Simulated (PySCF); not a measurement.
**C₅H₅O+: electronic structure in real space**

Aim: take C₅H₅O+ and compute its lowest excited states, measure its response to a uniform field and localise its valence orbitals.

Computed with PySCF 2.14.0. Level: levels as typed in each script, gas phase, geometry from GFN2-xTB.

## (1) Starting geometry

SMILES `c1cc[o+]cc1`, 11 atoms, charge 1, spin multiplicity 1.

Bond lengths: C1–C2 1.395 Å, C1–C6 1.395 Å, C1–H7 1.081 Å, C2–C3 1.380 Å, C2–H8 1.079 Å, C3–O4 1.308 Å, C3–H9 1.084 Å, O4–C5 1.308 Å, C5–C6 1.380 Å, C5–H10 1.084 Å, C6–H11 1.079 Å. Angles: C2–C1–C6 118.9°, C2–C1–H7 120.5°, C6–C1–H7 120.5°, C1–C2–C3 118.0°, C1–C2–H8 121.6°, C3–C2–H8 120.4°, C2–C3–O4 121.8°, C2–C3–H9 124.0°, O4–C3–H9 114.1°, C3–O4–C5 121.4°, O4–C5–C6 121.8°, O4–C5–H10 114.1°, C6–C5–H10 124.0°, C1–C6–C5 118.0°, C1–C6–H11 121.6°, C5–C6–H11 120.4°.

As a file:

```xyz
11

C    -0.0004    1.3994    0.0000
C    -1.2014    0.6901    0.0000
C    -1.1404   -0.6885    0.0000
O     0.0004   -1.3281    0.0000
C     1.1408   -0.6879    0.0000
C     1.2011    0.6907    0.0000
H    -0.0007    2.4800    0.0000
H    -2.1551    1.1945    0.0000
H    -2.0110   -1.3346    0.0000
H     2.0117   -1.3335    0.0000
H     2.1545    1.1956    0.0000
```

## (2) Excited states (wB97X/def2-svp)

input.py

```python
import numpy as np
from pyscf import gto, scf, dft, tdscf
from pyscf.scf import atom_ks, atom_hf
from scipy.linalg import block_diag

def solve(mol, dm0=None, hcore=None):
    mf = (dft.UKS if mol.spin else dft.RKS)(mol, xc='wb97x')
    mf.grids.level = 3
    mf = mf.density_fit(auxbasis='def2-universal-jkfit')
    mf.conv_tol, mf.max_cycle = 1e-8, 80
    if hcore is not None:
        mf.get_hcore = lambda *args: hcore
    mf.kernel(dm0)
    if not mf.converged:
        mf = mf.newton().run(mf.mo_coeff, mf.mo_occ, max_cycle=30)
    assert mf.converged, 'SCF not converged'
    return mf

mol = gto.M(atom='''
C     -0.00038     1.39937     0.00000
C     -1.20143     0.69007     0.00000
C     -1.14039    -0.68850     0.00000
O      0.00036    -1.32806     0.00000
C      1.14076    -0.68789     0.00000
C      1.20107     0.69071     0.00000
H     -0.00067     2.47999     0.00000
H     -2.15509     1.19448     0.00000
H     -2.01097    -1.33460     0.00000
H      2.01169    -1.33353     0.00000
H      2.15446     1.19563     0.00000
''', basis='def2-svp', charge=1, spin=0, verbose=4)
mf = solve(mol)
td = mf.TDA()
td.nstates, td.singlet, td.conv_tol = 6, True, 1e-5
td.kernel()
td.analyze()
x, y = np.array([p[0] for p in td.xy]), np.array([p[1] + 0 * p[0] for p in td.xy])
f, mu = td.oscillator_strength(), td.transition_dipole()
nto = [td.get_nto(state=i + 1, verbose=4) for i in range(len(td.e))]
# spherically averaged free atoms, for the promolecule
atm = atom_ks.get_atm_nrks(mol, xc='wb97x')
pro = block_diag(*[(atm[a[0]][2] * atm[a[0]][3]) @ atm[a[0]][2].T for a in mol._atom])
np.savez('result.npz', e=td.e, f=f, ok=td.converged, w=[n[0] for n in nto], nto=[n[1] for n in nto], x=x, y=y, c=mf.mo_coeff, occ=mf.mo_occ, eps=mf.mo_energy, pro=pro, mu=mu)
```

Started as:

```
> OMP_NUM_THREADS=1 python input.py
```

Output:

```text
[ENV] PYSCF_TMPDIR <dir>
[ENV] PYSCF_MAX_MEMORY 1375
[INPUT] verbose = 4
[INPUT] num. atoms = 11
[INPUT] num. electrons = 42
[INPUT] charge = 1
[INPUT] spin (= nelec alpha-beta = 2S) = 0
[INPUT] symmetry False subgroup None
[INPUT] Mole.unit = angstrom
[INPUT] Symbol           X                Y                Z      unit          X                Y                Z       unit  Magmom
[INPUT]  1 C     -0.000380000000   1.399370000000   0.000000000000 AA   -0.000718095927   2.644426046933   0.000000000000 Bohr   0.0
[INPUT]  2 C     -1.201430000000   0.690070000000   0.000000000000 AA   -2.270373657836   1.304043306779   0.000000000000 Bohr   0.0
[INPUT]  3 C     -1.140390000000  -0.688500000000   0.000000000000 AA   -2.155024775193  -1.301076436763   0.000000000000 Bohr   0.0
[INPUT]  4 O      0.000360000000  -1.328060000000   0.000000000000 AA    0.000680301405  -2.509669676990   0.000000000000 Bohr   0.0
[INPUT]  5 C      1.140760000000  -0.687890000000   0.000000000000 AA    2.155723973859  -1.299923703827   0.000000000000 Bohr   0.0
[INPUT]  6 C      1.201070000000   0.690710000000   0.000000000000 AA    2.269693356431   1.305252731498   0.000000000000 Bohr   0.0
[INPUT]  7 H     -0.000670000000   2.479990000000   0.000000000000 AA   -0.001266116503   4.686501891660   0.000000000000 Bohr   0.0
[INPUT]  8 H     -2.155090000000   1.194480000000   0.000000000000 AA   -4.072529873789   2.257240061270   0.000000000000 Bohr   0.0
[INPUT]  9 H     -2.010970000000  -1.334600000000   0.000000000000 AA   -3.800182544717  -2.522028485845   0.000000000000 Bohr   0.0
[INPUT] 10 H      2.011690000000  -1.333530000000   0.000000000000 AA    3.801543147526  -2.520006478891   0.000000000000 Bohr   0.0
[INPUT] 11 H      2.154460000000   1.195630000000   0.000000000000 AA    4.071339346330   2.259413246314   0.000000000000 Bohr   0.0

nuclear repulsion = 217.848631118653
number of shells = 51
number of NR pGTOs = 179
number of NR cGTOs = 109
basis = def2-svp
ecp = {}

******** <class 'pyscf.df.df_jk.DFRKS'> ********
method = DFRKS
initial guess = minao
damping factor = 0
level_shift factor = 0
DIIS = <class 'pyscf.scf.diis.CDIIS'>
diis_start_cycle = 1
diis_space = 8
diis_damp = 0
SCF conv_tol = 1e-08
SCF conv_tol_grad = None
SCF max_cycles = 80
direct_scf = False
XC library pyscf.dft.libxc version 7.0.0
    S. Lehtola, C. Steigemann, M. J.T. Oliveira, and M. A.L. Marques.,  SoftwareX 7, 1–5 (2018)
XC functionals = wb97x
    J.-D. Chai and M. Head-Gordon.,  J. Chem. Phys. 128, 084106 (2008)
radial grids:
    Treutler-Ahlrichs [JCP 102, 346 (1995); DOI:10.1063/1.469408] (M4) radial grids

becke partition: Becke, JCP 88, 2547 (1988); DOI:10.1063/1.454033
pruning grids: <function nwchem_prune at 0x7e44b11a7600>
grids dens level: 3
symmetrized grids: False
atomic radii adjust function: <function treutler_atomic_radii_adjust at 0x7e44b11a7ba0>
small_rho_cutoff = 0
Set gradient conv threshold to 0.0001
Initial guess from minao.
tot grids = 133712
******** <class 'pyscf.df.df.DF'> ********
auxbasis = def2-universal-jkfit
******** <class 'pyscf.df.df.DF'> ********
auxbasis = auxmol.basis = def2-universal-jkfit
init E= -269.894976108432
  HOMO = -0.2872303532661  LUMO = -0.0953812891768635  gap/eV = 5.22048
cycle= 1 E= -268.130749403319  delta_E= 1.76  |g|= 0.489  |ddm|= 3.61
  HOMO = -0.656950754715  LUMO = -0.265854814553881  gap/eV = 10.64226
cycle= 2 E= -268.171406018498  delta_E= -0.0407  |g|= 0.362  |ddm|= 0.743
  HOMO = -0.605987043152272  LUMO = -0.228105543572004  gap/eV = 10.28268
cycle= 3 E= -268.196620476788  delta_E= -0.0252  |g|= 0.0656  |ddm|= 0.301
  HOMO = -0.597757749224606  LUMO = -0.214706581556919  gap/eV = 10.42335
cycle= 4 E= -268.197434317321  delta_E= -0.000814  |g|= 0.0296  |ddm|= 0.0868
  HOMO = -0.599162373712078  LUMO = -0.217416083147186  gap/eV = 10.38785
cycle= 5 E= -268.197611447049  delta_E= -0.000177  |g|= 0.00775  |ddm|= 0.0373
  HOMO = -0.599313555084195  LUMO = -0.217482922300489  gap/eV = 10.39014
cycle= 6 E= -268.197626285627  delta_E= -1.48e-05  |g|= 0.00244  |ddm|= 0.0105
  HOMO = -0.599121617790729  LUMO = -0.217254748546136  gap/eV = 10.39113
cycle= 7 E= -268.197628141367  delta_E= -1.86e-06  |g|= 0.0006  |ddm|= 0.00307
  HOMO = -0.599050829177303  LUMO = -0.217249993421075  gap/eV = 10.38933
cycle= 8 E= -268.197628306199  delta_E= -1.65e-07  |g|= 0.000277  |ddm|= 0.00111
  HOMO = -0.599067527076198  LUMO = -0.21724906396754  gap/eV = 10.38981
cycle= 9 E= -268.197628335245  delta_E= -2.9e-08  |g|= 7.03e-05  |ddm|= 0.000387
  HOMO = -0.599064067462471  LUMO = -0.217247838738484  gap/eV = 10.38975
cycle= 10 E= -268.197628340148  delta_E= -4.9e-09  |g|= 2.12e-05  |ddm|= 0.000206
  HOMO = -0.59906519770232  LUMO = -0.217247614854034  gap/eV = 10.38979
Extra cycle  E= -268.197628340427  delta_E= -2.79e-10  |g|= 9.73e-06  |ddm|= 4.28e-05
converged SCF energy = -268.197628340427

******** <class 'pyscf.tdscf.rks.TDA'> for <class 'pyscf.df.df_jk.DFRKS'> ********
nstates = 6 singlet
deg_eia_thresh = 1.000e-03
wfnsym = None
conv_tol = 1e-05
eigh lindep = 1e-12
eigh level_shift = 0
eigh max_cycle = 100

Excitation energies (eV)
[5.69986989 6.36870319 6.85002099 7.32922638 7.95122843 8.48279645]

** Singlet excitation energies and oscillator strengths **
Excited State   1:      5.69987 eV    217.52 nm  f=0.1965
      20 -> 23       -0.21035
      21 -> 22        0.66322
Excited State   2:      6.36870 eV    194.68 nm  f=0.0033
      19 -> 22       -0.70070
Excited State   3:      6.85002 eV    181.00 nm  f=0.0027
      20 -> 22       -0.54115
      21 -> 23       -0.44338
Excited State   4:      7.32923 eV    169.16 nm  f=0.0000
      18 -> 22       -0.69909
Excited State   5:      7.95123 eV    155.93 nm  f=0.0000
      16 -> 22        0.14042
      19 -> 23       -0.68509
Excited State   6:      8.48280 eV    146.16 nm  f=0.8400
      20 -> 22       -0.42222
      21 -> 23        0.52547

** Transition electric dipole moments (AU) **
state          X           Y           Z        Dip. S.      Osc.
  1        -1.1862     -0.0003     -0.0000      1.4071      0.1965
  2        -0.0000     -0.0000      0.1447      0.0210      0.0033
  3         0.0001     -0.1276     -0.0000      0.0163      0.0027
  4        -0.0000     -0.0000     -0.0000      0.0000      0.0000
  5        -0.0000     -0.0000     -0.0000      0.0000      0.0000
  6         0.0006     -2.0104      0.0000      4.0417      0.8400

** Transition velocity dipole moments (imaginary part, AU) **
state          X           Y           Z        Dip. S.      Osc.
  1         0.0179      0.0000      0.0000      0.0003      0.0010
  2         0.0000     -0.0000      0.0283      0.0008      0.0023
  3        -0.0000      0.0336      0.0000      0.0011      0.0030
  4        -0.0000     -0.0000     -0.0000      0.0000      0.0000
  5        -0.0000     -0.0000     -0.0000      0.0000      0.0000
  6         0.0000     -0.1029     -0.0000      0.0106      0.0226

** Transition magnetic dipole moments (imaginary part, AU) **
state          X           Y           Z
  1        -0.0000      0.0000     -0.4377
  2         0.3918      0.0001      0.0000
  3         0.0000      0.0000     -0.0000
  4         0.0000     -0.3371      0.0000
  5         0.0000     -0.2437      0.0000
  6         0.0000      0.0000     -0.0000
State 1: 5.69987 eV  NTO largest component 0.8817921041796009
    occ-NTO: 1.000000 (MO #21)
    vir-NTO: 0.998825 (MO #22)
State 2: 6.3687 eV  NTO largest component 0.9865826434058321
    occ-NTO: 0.998547 (MO #19)
    vir-NTO: 0.998998 (MO #22)
State 3: 6.85002 eV  NTO largest component 0.586614994157054
    occ-NTO: 0.999723 (MO #20)
    vir-NTO: 0.999486 (MO #22)
State 4: 7.32923 eV  NTO largest component 0.9908564673562487
    occ-NTO: 0.995430 (MO #18)
    vir-NTO: 0.997523 (MO #22)
State 5: 7.95123 eV  NTO largest component 0.9445537318649171
    occ-NTO: 0.997446 (MO #19)
    vir-NTO: 0.999429 (MO #23)
State 6: 8.4828 eV  NTO largest component 0.5525383296228081
    occ-NTO: 1.000000 (MO #21)
    vir-NTO: 0.999724 (MO #23)
Spherically averaged atomic KS for {'O', 'H', 'C'}

******** <class 'pyscf.scf.atom_ks.AtomSphAverageRKS'> ********
method = AtomSphAverageRKS
initial guess = vsap
damping factor = 0
level_shift factor = 0
diis_start_cycle = 1
diis_space = 12
SCF conv_tol = 1e-09
SCF conv_tol_grad = None
SCF max_cycles = 50
direct_scf = True
direct_scf_tol = 1e-13
XC library pyscf.dft.libxc version 7.0.0
    S. Lehtola, C. Steigemann, M. J.T. Oliveira, and M. A.L. Marques.,  SoftwareX 7, 1–5 (2018)
XC functionals = wb97x
    J.-D. Chai and M. Head-Gordon.,  J. Chem. Phys. 128, 084106 (2008)
radial grids:
    Treutler-Ahlrichs [JCP 102, 346 (1995); DOI:10.1063/1.469408] (M4) radial grids

becke partition: Becke, JCP 88, 2547 (1988); DOI:10.1063/1.454033
pruning grids: <function nwchem_prune at 0x7e44b11a7600>
grids dens level: 3
symmetrized grids: False
atomic radii adjust function: <function treutler_atomic_radii_adjust at 0x7e44b11a7ba0>
User specified grid scheme (100, 434)
small_rho_cutoff = 0
Set gradient conv threshold to 3.16228e-05
tot grids = 24752
init E= 180.316817216432
cycle= 1 E= 180.300878883114  delta_E= -0.0159  |g|=    0  |ddm|= 0.46
cycle= 2 E= 180.299111598398  delta_E= -0.00177  |g|=    0  |ddm|= 0.0955
cycle= 3 E= 180.298908706506  delta_E= -0.000203  |g|=    0  |ddm|= 0.0465
cycle= 4 E= 180.298883986903  delta_E= -2.47e-05  |g|=    0  |ddm|= 0.0132
cycle= 5 E= 180.298880962597  delta_E= -3.02e-06  |g|=    0  |ddm|= 0.00529
cycle= 6 E= 180.298880589519  delta_E= -3.73e-07  |g|=    0  |ddm|= 0.00172
cycle= 7 E= 180.298880543462  delta_E= -4.61e-08  |g|=    0  |ddm|= 0.000634
cycle= 8 E= 180.298880537769  delta_E= -5.69e-09  |g|=    0  |ddm|= 0.000216
cycle= 9 E= 180.298880537066  delta_E= -7.04e-10  |g|=    0  |ddm|= 7.75e-05
Extra cycle  E= 180.298880536979  delta_E= -8.7e-11  |g|=    0  |ddm|= 2.69e-05
Atomic HF for atom  C  converged. SCF energy = 180.298880536979

******** <class 'pyscf.scf.atom_ks.AtomSphAverageRKS'> ********
method = AtomSphAverageRKS
initial guess = vsap
damping factor = 0
level_shift factor = 0
diis_start_cycle = 1
diis_space = 12
SCF conv_tol = 1e-09
SCF conv_tol_grad = None
SCF max_cycles = 50
direct_scf = True
direct_scf_tol = 1e-13
XC library pyscf.dft.libxc version 7.0.0
    S. Lehtola, C. Steigemann, M. J.T. Oliveira, and M. A.L. Marques.,  SoftwareX 7, 1–5 (2018)
XC functionals = wb97x
    J.-D. Chai and M. Head-Gordon.,  J. Chem. Phys. 128, 084106 (2008)
radial grids:
    Treutler-Ahlrichs [JCP 102, 346 (1995); DOI:10.1063/1.469408] (M4) radial grids

becke partition: Becke, JCP 88, 2547 (1988); DOI:10.1063/1.454033
pruning grids: <function nwchem_prune at 0x7e44b11a7600>
grids dens level: 3
symmetrized grids: False
atomic radii adjust function: <function treutler_atomic_radii_adjust at 0x7e44b11a7ba0>
User specified grid scheme (100, 434)
small_rho_cutoff = 0
Set gradient conv threshold to 3.16228e-05
tot grids = 24752
init E= 143.173281885416
cycle= 1 E= 143.172200822392  delta_E= -0.00108  |g|=    0  |ddm|= 0.0822
cycle= 2 E= 143.172164982707  delta_E= -3.58e-05  |g|=    0  |ddm|= 0.0131
cycle= 3 E= 143.172157494552  delta_E= -7.49e-06  |g|=    0  |ddm|= 0.00894
cycle= 4 E= 143.172154222326  delta_E= -3.27e-06  |g|=    0  |ddm|= 0.00408
cycle= 5 E= 143.172153862452  delta_E= -3.6e-07  |g|=    0  |ddm|= 0.00186
cycle= 6 E= 143.172153691728  delta_E= -1.71e-07  |g|=    0  |ddm|= 0.000912
cycle= 7 E= 143.172153676674  delta_E= -1.51e-08  |g|=    0  |ddm|= 0.000376
cycle= 8 E= 143.172153669509  delta_E= -7.17e-09  |g|=    0  |ddm|= 0.000187
cycle= 9 E= 143.172153668882  delta_E= -6.26e-10  |g|=    0  |ddm|= 7.65e-05
Extra cycle  E= 143.172153668663  delta_E= -2.2e-10  |g|=    0  |ddm|= 4.53e-05
Atomic HF for atom  O  converged. SCF energy = 143.172153668663

******** <class 'pyscf.scf.atom_ks.AtomSphAverageRKS'> ********
method = AtomSphAverageRKS
initial guess = vsap
damping factor = 0
level_shift factor = 0
diis_start_cycle = 1
diis_space = 12
SCF conv_tol = 1e-09
SCF conv_tol_grad = None
SCF max_cycles = 50
direct_scf = True
direct_scf_tol = 1e-13
XC library pyscf.dft.libxc version 7.0.0
    S. Lehtola, C. Steigemann, M. J.T. Oliveira, and M. A.L. Marques.,  SoftwareX 7, 1–5 (2018)
XC functionals = wb97x
    J.-D. Chai and M. Head-Gordon.,  J. Chem. Phys. 128, 084106 (2008)
radial grids:
    Treutler-Ahlrichs [JCP 102, 346 (1995); DOI:10.1063/1.469408] (M4) radial grids

becke partition: Becke, JCP 88, 2547 (1988); DOI:10.1063/1.454033
pruning grids: <function nwchem_prune at 0x7e44b11a7600>
grids dens level: 3
symmetrized grids: False
atomic radii adjust function: <function treutler_atomic_radii_adjust at 0x7e44b11a7ba0>
User specified grid scheme (100, 434)
small_rho_cutoff = 0
Set gradient conv threshold to 3.16228e-05
tot grids = 26240
init E= 217.464808607459
cycle= 1 E= 217.458887059613  delta_E= -0.00592  |g|=    0  |ddm|= 0.169
cycle= 2 E= 217.458869772657  delta_E= -1.73e-05  |g|=    0  |ddm|= 0.00891
cycle= 3 E= 217.458869706813  delta_E= -6.58e-08  |g|=    0  |ddm|= 0.000549
cycle= 4 E= 217.458869706558  delta_E= -2.55e-10  |g|=    0  |ddm|= 3.42e-05
Extra cycle  E= 217.458869706557  delta_E= -9.95e-13  |g|=    0  |ddm|= 2.13e-06
Atomic HF for atom  H  converged. SCF energy = 217.458869706557
```

It took 3 min on 1 thread of AMD EPYC 7R43 (Zen 3), shared host; peak memory 0.62 GiB.

The free atoms at the end serve only for the promolecule density; their printed energies are not used.

## (3) Post-processing

TDA singlet states:

```csv
state,energy (eV),f,leading pair's weight
S1,5.70,0.197,0.88
S2,6.37,0.003,0.99
S3,6.85,0.003,0.59
S4,7.33,0.000,0.99
S5,7.95,0.000,0.94
S6,8.48,0.840,0.55
```

Natural transition orbitals.

6.37 eV (195 nm), f = 0.003, σ → π*; the leading pair carries 99 %; hole on O4 (27 %), C3 and C5 (12 % each) and C2 and C6 (11 % each), electron on C1 (25 %), C3 and C5 (18 % each) and O4 (17 %); their centroids lie 0.1 Å apart. In canonical orbitals it is mainly HOMO−2 → LUMO (98 %). The HOMO–LUMO gap is 10.39 eV.

Unrelaxed difference density.

0.70 e is displaced in all, of which about 0.3 e passes between atoms: O4 (0.10 e) and H7 (0.04 e) lose electrons and C1 (0.15 e) and C3 and C5 (0.07 e each) gain them. The state: 6.37 eV (195 nm), f = 0.003, σ → π*; the leading pair carries 99 %; hole on O4 (27 %), C3 and C5 (12 % each) and C2 and C6 (11 % each), electron on C1 (25 %), C3 and C5 (18 % each) and O4 (17 %); their centroids lie 0.1 Å apart.

(Continued in part 2 of 3.)
